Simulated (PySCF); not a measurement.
Zinc-blende BP: MP2 at its full settings (GTH-HF pseudopotentials, correlation-consistent bases up to quadruple zeta and k meshes up to 4×4×4, with the correlation energy extrapolated in both) and at cheaper ones, in a cell of 2 atoms. The full result is uncertain by about 0.02 Å and 3 % in bulk modulus.

| level and setting | lattice parameter a (Å) | bulk modulus (GPa) |
|---|---|---|
| MP2 (PySCF) | 4.490 | 179 |
| MP2/6-31G* (2×2×2 k mesh) (PySCF) | 4.640 | 161 |
| MP2/GTH-DZVP (2×2×2 k mesh) (PySCF) | 4.636 | 154 |
| MP2/STO-3G (2×2×2 k mesh) (PySCF) | 4.614 | 223 |

Largest shifts from the full settings: lattice constant a +3.34 % (MP2/6-31G* (2×2×2 k mesh)), against a difference of -0.77 % of the full result from the reference 4.525 Å (measured, static lattice: zero-point anharmonic expansion removed; as tabulated in Mejia-Rodriguez and Trickey (2018), arXiv:1807.09216); bulk modulus +25 % (MP2/STO-3G (2×2×2 k mesh)), against a difference of +1.7 % of the full result from the reference 176 GPa (measured, 0 K, zero-point effect removed, sources range from 168 to 176; as tabulated in Goldzak et al. (2022), arXiv:2208.04865).

Run with cheap settings on purpose, which may leave them unconverged: MP2/6-31G* (2×2×2 k mesh), MP2/GTH-DZVP (2×2×2 k mesh), MP2/STO-3G (2×2×2 k mesh).
